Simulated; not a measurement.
P:
```yaml
crystal:
  lattice:
    - [1.65528, -5.64702, 0.00000]
    - [1.65528, 5.64702, 0.00000]
    - [0.00000, 0.00000, 4.56589]
  atoms:
    - { symbol: P, position: [0.40610, 0.59390, 0.58655] }
    - { symbol: P, position: [0.59390, 0.40610, 0.41345] }
    - { symbol: P, position: [0.90610, 0.09390, 0.91345] }
    - { symbol: P, position: [0.09390, 0.90610, 0.08655] }
```

Relaxed with PBE. Special points in fractions of this cell's reciprocal vectors: Γ (0.000, 0.000, 0.000); Y (-0.500, 0.500, 0.000); C0 (-0.271, 0.729, 0.000); Σ0 (0.271, 0.271, 0.000); Z (0.000, 0.000, 0.500); A0 (0.271, 0.271, 0.500); E0 (-0.271, 0.729, 0.500); T (-0.500, 0.500, 0.500); S (0.000, 0.500, 0.000); R (0.000, 0.500, 0.500).

Problem. List the band energies nearest the valence-band maximum at these points for DFT-PBE with PAW potentials.

Solution. In eV from the valence-band maximum; about four levels below and three above (degenerate sets whole), none deeper than 8.9 eV; points with the same levels are listed once.

```csv
k,below,above
Γ,-3.80 -2.60 -2.30 -0.98,0.74 1.21 2.08
Y,-3.87 -2.18 -1.60 0.00,0.14 1.03 2.23
C0,-3.42 -3.20 -2.46 -2.30,0.74 0.92 1.34
Z,-3.01 -3.01 -1.52 -1.52,1.56 1.56 2.99 2.99
A0,-4.68 -4.68 -1.61 -1.61,1.86 1.86 3.37 3.37
T,-2.77 -2.77 -1.79 -1.79,1.54 1.54 2.57 2.57
S,-3.20 -3.20 -2.47 -2.47,0.76 0.76 1.55 1.55
R,-5.14 -5.14 -1.68 -1.68,1.81 1.81 3.47 3.47
```

Space group Cmce (black phosphorus). The cell was relaxed with PBE under the symmetry of its start. The volume lies 12 % above the measured one (temperature not stated; as given in S. Appalakondaiah, G. Vaitheeswaran, S. Lebègue et al., Physical Review B (2012), arXiv:1211.3512). A crystal of weakly bound layers computed without a dispersion correction: the cell and the soft elastic constants depend strongly on that.

Potentials: the later of the program's two PAW sets.
